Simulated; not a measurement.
# Polymorphs of BaZn

Level of theory: DFT PBE, scalar-relativistic, plane waves, PAW. Settings: cutoff 420 eV, Γ-centred meshes no coarser than 0.19 Å⁻¹ for metals and 0.3 Å⁻¹ for insulators (2π included), Gaussian smearing.

All energies are static (0 K, no zero-point motion). Only the structures computed here compete, so a lower one can exist. The k mesh leaves about 4 meV/atom of noise in metals. No run is spin-polarised.

```tsv
#	started from	space group	atoms	V (Å³/atom)	ΔE (meV/atom)	gap on mesh (eV)
1	database cell	Pm-3m (No. 221)	2	34.4	0	0.00
2	CrB type	Cmcm (No. 63)	4	35.6	1	0.00
3	FeB type	Pnma (No. 62)	8	35.6	6	0.00
```

The first two are tied within the noise. The first: Space group Pm-3m (No. 221), cubic, a = 4.099 Å. Ba is coordinated by 8 Zn at 3.55 Å and 6 Ba at 4.10 Å; around Zn lie 8 Ba at 3.55 Å and 6 Zn at 4.10 Å. Its energy against the elements is -0.18 eV/atom. Energies over the elements count from the lowest elemental structures computed at the same level, with no empirical corrections.

```xyz
2
Lattice="4.0994 0.0000 0.0000 0.0000 4.0994 0.0000 0.0000 0.0000 4.0994" Properties=species:S:1:pos:R:3 pbc="T T T"
Ba    0.0000    0.0000    0.0000
Zn    2.0497    2.0497    2.0497
```

The second: Space group Cmcm (No. 63), orthorhombic, a = 5.262 Å, b = 11.648 Å, c = 4.646 Å. Ba has 7 Zn at 3.49–3.69 Å (next Ba at 4.14 Å); around Zn lie 2 Zn at 2.59 Å.

Cost: 9 of the runs behind this took 3.5 s to 17 min of wall time each (median 53 s), on 1 to 2 threads of Arm Neoverse V1 (where recorded). Launch command of the longest: `dft run input.yaml --threads 1 --pin off --max-ram 2560MiB --backend cpu --events-out ev --progress --plain --runs-dir out`. Some hosts were shared, so the times are rough. The program was a development build.
